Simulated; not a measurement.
# C5H12O: single points with varied inputs, part 2 of 2

Gaussian basis; the settings change from run to run. The steps go on from the part before.

### Step 7. SPW92/def2-TZVPD

This run has high accuracy.

Input file in.yaml:

```yaml
crystal:
  periodic: [false, false, false]
  atoms:
    - {symbol: C, position_ang: [0.667414, -0.849806, 1.712522]}
    - {symbol: C, position_ang: [-0.158793, -0.210462, 0.606359]}
    - {symbol: C, position_ang: [-1.164701, -1.203487, 0.042857]}
    - {symbol: C, position_ang: [0.757351, 0.354742, -0.475782]}
    - {symbol: C, position_ang: [0.058596, 1.142771, -1.567521]}
    - {symbol: O, position_ang: [-0.692872, 2.234901, -1.075435]}
    - {symbol: H, position_ang: [0.030518, -1.221953, 2.518990]}
    - {symbol: H, position_ang: [1.243505, -1.697838, 1.327616]}
    - {symbol: H, position_ang: [1.375355, -0.137832, 2.145576]}
    - {symbol: H, position_ang: [-0.718347, 0.628930, 1.035147]}
    - {symbol: H, position_ang: [-1.831565, -0.741288, -0.687507]}
    - {symbol: H, position_ang: [-0.653870, -2.039869, -0.446346]}
    - {symbol: H, position_ang: [-1.788425, -1.617568, 0.838957]}
    - {symbol: H, position_ang: [1.316487, -0.465098, -0.946054]}
    - {symbol: H, position_ang: [1.510704, 1.000243, -0.003857]}
    - {symbol: H, position_ang: [0.798677, 1.480239, -2.306276]}
    - {symbol: H, position_ang: [-0.657118, 0.513332, -2.101029]}
    - {symbol: H, position_ang: [-0.092922, 2.830040, -0.618207]}
basis:
  gaussian: {orbitals: def2-TZVPD}
hamiltonian: {xc: {name: SPW92}}
accuracy: high
output: {forces: true}
```

The run is started by

```
$ dft run in.yaml --threads 2 --pin off --events-out ev --progress --plain --max-ram 22528MiB --backend cuda --devices 0, --max-vram 18GiB
```

What it wrote, shortened:

```text
Functional definition: SPW92
  name "SPW92"
  cite "Dirac, Proc. Camb. Phil. Soc. 26, 376 (1930) doi:10.1017/S0305004100016108"
  cite "Slater, Phys. Rev. 81, 385 (1951) doi:10.1103/PhysRev.81.385"
  cite "Perdew & Wang, Phys. Rev. B 45, 13244 (1992) doi:10.1103/PhysRevB.45.13244"
[...]
5561 factors; integrals over basis functions are off by at most 5.1e-9 eV
[...]
mean field -7365.02203055 eV, -270.6595674316 hartree, gradient 4.1e-8 eV, S^2 0.000000; 0 other end points of the search recorded, 0 dependent functions left out
[...]
reference -7365.02203622 eV, -270.6595676397 hartree; 25, 25 occupied and 308, 308 virtual orbitals, 5561 factors
Total energy: -7365.02203622 eV, -270.6595676397 hartree
Atom 0 at     0.667414    -0.849806     1.712522 Å, force    -0.319741     0.258799    -0.434139 eV/Å
[...]
Atom 8 at     1.375355    -0.137832     2.145576 Å, force     0.206470     0.211835     0.109956 eV/Å
Atom 9 at    -0.718347     0.628930     1.035147 Å, force    -0.177765     0.289798     0.107877 eV/Å
Atom 10 at    -1.831565    -0.741288    -0.687507 Å, force    -0.189568     0.166378    -0.244923 eV/Å
Atom 11 at    -0.653870    -2.039869    -0.446346 Å, force     0.180371    -0.233745    -0.134592 eV/Å
Atom 12 at    -1.788425    -1.617568     0.838957 Å, force    -0.169020    -0.113220     0.236268 eV/Å
Atom 13 at     1.316487    -0.465098    -0.946054 Å, force     0.160530    -0.273268    -0.131389 eV/Å
Atom 14 at     1.510704     1.000243    -0.003857 Å, force     0.223384     0.194538     0.153365 eV/Å
Atom 15 at     0.798677     1.480239    -2.306276 Å, force     0.224891     0.085077    -0.232353 eV/Å
Atom 16 at    -0.657118     0.513332    -2.101029 Å, force    -0.262190    -0.244103    -0.151443 eV/Å
Atom 17 at    -0.092922     2.830040    -0.618207 Å, force     0.404215     0.442973     0.343280 eV/Å
Dipole moment:     0.297790    -0.035236     0.070706 e Å
```

Run time: 15 s. Hardware: 1 × H100 (card shared with other runs) with 2 threads of AMD EPYC 7R13, shared host; peak host memory 1.4 GiB.

Largest force 0.721 eV/Å, dipole 1.48 D.

### Step 8. LC-wPBE/def2-SVPD

Options: multiplicity 3, atoms shaken by 0.08 Å, the search for lower states set to off.

Input file in.yaml:

```yaml
crystal:
  periodic: [false, false, false]
  atoms:
    - {symbol: C, position_ang: [0.578444, -0.939484, 1.472307]}
    - {symbol: C, position_ang: [-0.067350, -0.153112, 0.464873]}
    - {symbol: C, position_ang: [-1.112936, -1.359310, -0.017258]}
    - {symbol: C, position_ang: [0.709688, 0.468637, -0.657219]}
    - {symbol: C, position_ang: [0.255126, 1.010729, -1.549663]}
    - {symbol: O, position_ang: [-0.461802, 2.224124, -0.965011]}
    - {symbol: H, position_ang: [-0.045358, -1.241312, 2.506000]}
    - {symbol: H, position_ang: [1.261985, -1.696572, 1.404541]}
    - {symbol: H, position_ang: [1.270009, -0.259994, 2.232536]}
    - {symbol: H, position_ang: [-0.589616, 0.660743, 1.078145]}
    - {symbol: H, position_ang: [-1.860401, -0.875510, -0.572628]}
    - {symbol: H, position_ang: [-0.632928, -1.959179, -0.468823]}
    - {symbol: H, position_ang: [-1.731240, -1.605015, 1.003487]}
    - {symbol: H, position_ang: [1.341055, -0.372371, -1.111721]}
    - {symbol: H, position_ang: [1.365930, 0.927689, 0.102256]}
    - {symbol: H, position_ang: [0.865513, 1.478591, -2.417409]}
    - {symbol: H, position_ang: [-0.526441, 0.514732, -2.207510]}
    - {symbol: H, position_ang: [-0.251966, 2.794077, -0.687019]}
basis:
  gaussian: {orbitals: def2-SVPD}
magnetization: {spin_polarized: true, initial_magnetization: 2}
hamiltonian: {xc: {name: LC-wPBE}}
scf: {lower_state_search: off}
output: {forces: true}
```

The run is started by

```
$ dft run in.yaml --threads 2 --pin off --events-out ev --progress --plain --max-ram 22528MiB --backend cpu
```

What it wrote, shortened:

```text
Functional definition: LC-wPBE
  name "LC-wPBE"
  cite "Vydrov & Scuseria, J. Chem. Phys. 125, 234109 (2006) doi:10.1063/1.2409292"
  cite "Heyd & Scuseria, J. Chem. Phys. 120, 7274 (2004) doi:10.1063/1.1668634"
  cite "Ernzerhof & Perdew, J. Chem. Phys. 109, 3313 (1998) doi:10.1063/1.476928"
  cite "Perdew, Burke & Ernzerhof, Phys. Rev. Lett. 77, 3865 (1996) doi:10.1103/PhysRevLett.77.3865"
  parent pbe
[...]
1798 factors; their error is unknown
900 factors; integrals over basis functions are off by at most 7.3e-6 eV
[...]
mean field -7397.99203046 eV, -271.8711925804 hartree, gradient 2.4e-6 eV, S^2 2.008231; 0 other end points of the search recorded, 0 dependent functions left out
[...]
reference -7397.99203047 eV, -271.8711925808 hartree; 26, 24 occupied and 193, 195 virtual orbitals, 1798 factors
Total energy: -7397.99203047 eV, -271.8711925808 hartree
[...]
Atom 10 at    -1.860401    -0.875510    -0.572628 Å, force    -1.220632     0.537520    -1.619113 eV/Å
Atom 11 at    -0.632928    -1.959179    -0.468823 Å, force     6.669288    -9.384002    -6.171074 eV/Å
Atom 12 at    -1.731240    -1.605015     1.003487 Å, force     1.988070    -0.156013    -2.698705 eV/Å
Atom 13 at     1.341055    -0.372371    -1.111721 Å, force     0.245498    -0.633195     0.102972 eV/Å
Atom 14 at     1.365930     0.927689     0.102256 Å, force     0.487668     1.105292    -0.470633 eV/Å
Atom 15 at     0.865513     1.478591    -2.417409 Å, force     1.173842     0.809738    -1.387951 eV/Å
Atom 16 at    -0.526441     0.514732    -2.207510 Å, force     0.841754     0.296314     0.082219 eV/Å
Atom 17 at    -0.251966     2.794077    -0.687019 Å, force    16.934731    42.156447    20.450225 eV/Å
Dipole moment:    -0.546845    -0.367887     0.931770 e Å
Checks for a lower state left out: stability, starts, cluster_reference, orbital_swaps, neighbouring_geometries, increment
```

Run time: 20 s. Hardware: 2 threads of AMD EPYC 7R13, shared host.

Largest force 51.868 eV/Å, dipole 5.48 D, ⟨S²⟩ 2.008.

### Step 9. wB97/ANO-RCC-VTZP

This run has charge +1, multiplicity 2, the search for lower states set to off.

Input file in.yaml:

```yaml
crystal:
  periodic: [false, false, false]
  atoms:
    - {symbol: C, position_ang: [0.667414, -0.849806, 1.712522]}
    - {symbol: C, position_ang: [-0.158793, -0.210462, 0.606359]}
    - {symbol: C, position_ang: [-1.164701, -1.203487, 0.042857]}
    - {symbol: C, position_ang: [0.757351, 0.354742, -0.475782]}
    - {symbol: C, position_ang: [0.058596, 1.142771, -1.567521]}
    - {symbol: O, position_ang: [-0.692872, 2.234901, -1.075435]}
    - {symbol: H, position_ang: [0.030518, -1.221953, 2.518990]}
    - {symbol: H, position_ang: [1.243505, -1.697838, 1.327616]}
    - {symbol: H, position_ang: [1.375355, -0.137832, 2.145576]}
    - {symbol: H, position_ang: [-0.718347, 0.628930, 1.035147]}
    - {symbol: H, position_ang: [-1.831565, -0.741288, -0.687507]}
    - {symbol: H, position_ang: [-0.653870, -2.039869, -0.446346]}
    - {symbol: H, position_ang: [-1.788425, -1.617568, 0.838957]}
    - {symbol: H, position_ang: [1.316487, -0.465098, -0.946054]}
    - {symbol: H, position_ang: [1.510704, 1.000243, -0.003857]}
    - {symbol: H, position_ang: [0.798677, 1.480239, -2.306276]}
    - {symbol: H, position_ang: [-0.657118, 0.513332, -2.101029]}
    - {symbol: H, position_ang: [-0.092922, 2.830040, -0.618207]}
basis:
  gaussian: {orbitals: ANO-RCC-VTZP}
total_charge: 1
magnetization: {spin_polarized: true, initial_magnetization: 1}
hamiltonian: {xc: {name: wB97}}
scf: {lower_state_search: off}
```

The run is started by

```
$ dft run in.yaml --threads 2 --pin off --events-out ev --progress --plain --max-ram 22528MiB --backend cuda --devices 0, --max-vram 18GiB
```

What it wrote, shortened:

```text
Functional definition: wB97
  name "wB97"
  cite "Chai & Head-Gordon, J. Chem. Phys. 128, 084106 (2008) doi:10.1063/1.2834918"
  cite "Becke, J. Chem. Phys. 107, 8554 (1997) doi:10.1063/1.475007"
[...]
  # The coefficients of nought are those of the uniform gas.
[...]
      + integral(e_c_pw_opposite_spin*poly(b97_u_opposite, 1, cos1, cos2, cos3, cos4))
[...]
1983 factors; their error is unknown
865 factors; integrals over basis functions are off by at most 1.4e-5 eV
[...]
mean field -7423.27609613 eV, -272.8003648554 hartree, gradient 8.4e-6 eV, S^2 0.756224; 0 other end points of the search recorded, 0 dependent functions left out
reference -7423.27608174 eV, -272.8003643268 hartree; 25, 24 occupied and 323, 324 virtual orbitals, 1983 factors
Total energy: -7423.27608174 eV, -272.8003643268 hartree
Relativity: scalar
Checks for a lower state left out: stability, starts, cluster_reference, orbital_swaps, neighbouring_geometries, increment
```

It took 12 s on 1 × H100 (card shared with other runs) with 2 threads of AMD EPYC 7R13, shared host; peak host memory 1.2 GiB.

⟨S²⟩ 0.756.

### Step 10. SVWN5/def2-TZVP

This run has charge +1, multiplicity 2, atoms shaken by 0.03 Å, a grid of angular degree 11.

Input file in.yaml:

```yaml
crystal:
  periodic: [false, false, false]
  atoms:
    - {symbol: C, position_ang: [0.648962, -0.776163, 1.659779]}
    - {symbol: C, position_ang: [-0.200813, -0.146168, 0.533644]}
    - {symbol: C, position_ang: [-1.131199, -1.201033, 0.005004]}
    - {symbol: C, position_ang: [0.719025, 0.381625, -0.444816]}
    - {symbol: C, position_ang: [0.071153, 1.134665, -1.582954]}
    - {symbol: O, position_ang: [-0.688123, 2.256282, -1.074388]}
    - {symbol: H, position_ang: [0.019017, -1.220361, 2.468696]}
    - {symbol: H, position_ang: [1.218334, -1.676597, 1.362489]}
    - {symbol: H, position_ang: [1.406880, -0.149004, 2.097479]}
    - {symbol: H, position_ang: [-0.675531, 0.643759, 1.045895]}
    - {symbol: H, position_ang: [-1.874318, -0.740118, -0.708885]}
    - {symbol: H, position_ang: [-0.668524, -2.027910, -0.426530]}
    - {symbol: H, position_ang: [-1.816406, -1.628600, 0.867922]}
    - {symbol: H, position_ang: [1.280043, -0.435700, -0.938628]}
    - {symbol: H, position_ang: [1.538579, 0.995091, -0.009808]}
    - {symbol: H, position_ang: [0.744578, 1.471984, -2.321729]}
    - {symbol: H, position_ang: [-0.686354, 0.485538, -2.138602]}
    - {symbol: H, position_ang: [-0.073680, 2.810278, -0.542057]}
basis:
  gaussian: {orbitals: def2-TZVP, final_grid: {core_spheres: 5, valence_spheres: 4, degree: 11}}
total_charge: 1
magnetization: {spin_polarized: true, initial_magnetization: 1}
hamiltonian: {xc: {name: SVWN5}}
output: {forces: true}
```

The run is started by

```
$ dft run in.yaml --threads 2 --pin off --events-out ev --progress --plain --max-ram 22528MiB --backend cpu
```

What it wrote, shortened:

```text
Functional definition: SVWN5
  name "SVWN5"
  cite "Dirac, Proc. Camb. Phil. Soc. 26, 376 (1930) doi:10.1017/S0305004100016108"
  cite "Slater, Phys. Rev. 81, 385 (1951) doi:10.1103/PhysRev.81.385"
  cite "Vosko, Wilk & Nusair, Can. J. Phys. 58, 1200 (1980) doi:10.1139/p80-159"
[...]
1579 factors; their error is unknown
[...]
mean field -7355.16146133 eV, -270.2971981964 hartree, gradient 9.8e-6 eV, S^2 0.750978; 8 other end points of the search recorded, 0 dependent functions left out
[...]
reference -7355.16147616 eV, -270.2971987415 hartree; 25, 24 occupied and 233, 234 virtual orbitals, 1579 factors
Total energy: -7355.16147616 eV, -270.2971987415 hartree
Atom 0 at     0.648962    -0.776163     1.659779 Å, force     0.151937    -1.334989    -0.415947 eV/Å
Atom 1 at    -0.200813    -0.146168     0.533644 Å, force    -0.654914    -2.241469     1.421346 eV/Å
[...]
Atom 8 at     1.406880    -0.149004     2.097479 Å, force     0.400250     0.964946     0.052895 eV/Å
Atom 9 at    -0.675531     0.643759     1.045895 Å, force    -1.468389     1.454386     0.256814 eV/Å
Atom 10 at    -1.874318    -0.740118    -0.708885 Å, force     0.349324    -0.338027     0.425662 eV/Å
Atom 11 at    -0.668524    -2.027910    -0.426530 Å, force     1.173877    -1.611195    -1.057151 eV/Å
Atom 12 at    -1.816406    -1.628600     0.867922 Å, force     0.954767     0.766539    -1.366495 eV/Å
Atom 13 at     1.280043    -0.435700    -0.938628 Å, force     0.076384    -0.153493    -0.037394 eV/Å
Atom 14 at     1.538579     0.995091    -0.009808 Å, force    -0.264066    -0.047684     0.225857 eV/Å
Atom 15 at     0.744578     1.471984    -2.321729 Å, force     1.878805     0.736379    -1.028016 eV/Å
Atom 16 at    -0.686354     0.485538    -2.138602 Å, force     0.569720     0.721659     0.542083 eV/Å
Atom 17 at    -0.073680     2.810278    -0.542057 Å, force     0.066246     0.467436    -0.035680 eV/Å
Dipole moment:     0.335653     0.190124    -0.068886 e Å
```

Run time: 17 s. Hardware: 2 threads of AMD EPYC 7R13, shared host.

Largest force 4.682 eV/Å, ⟨S²⟩ 0.751.

### Step 11. The runs in one table

```
              level  charge  multiplicity               geometry  functions  energy (eV)   time
     revPBE0/STO-3G       0             1                relaxed         42    -7334.366  1.5 s
wB97X-V/aug-cc-pVTZ       1             2  relaxed, point charge        552    -7421.169   19 s
        wB97/6-31G*       0             3                relaxed        114    -7418.495   15 s
PBE-QIDH/cc-pVTZ-DK       0             3  relaxed, point charge        348    -7417.501   19 s
   B97M-V/6-31++G**       0             1                relaxed        186    -7428.246   20 s
   SPW92/def2-TZVPD       0             1                relaxed        333    -7365.022   15 s
  LC-wPBE/def2-SVPD       0             3                 shaken        219    -7397.992   20 s
  wB97/ANO-RCC-VTZP       1             2                relaxed        348    -7423.276   12 s
    SVWN5/def2-TZVP       1             2                 shaken        258    -7355.161   17 s
```

### Step 12. Summary of results

What follows sums up all 2 parts.

| quantity | value |
| --- | --- |
| runs | 9 |
| quickest | revPBE0/STO-3G, 1.5 s |
| slowest | LC-wPBE/def2-SVPD, 20 s |
| spread of total energies, same state and geometry | 93.9 eV |
| dipole, same state and geometry | 1.48 to 1.54 D |

In words: Run time spans a factor of 13, from revPBE0/STO-3G to LC-wPBE/def2-SVPD. The jobs differ in tasks and options as well as level. The totals spread over 94 eV; they can't be compared across methods or bases. At the PBE0-D4/def2-TZVP geometry and in the same state, runs without warnings or point charges leave forces up to 0.72 eV/Å (SPW92/def2-TZVPD).
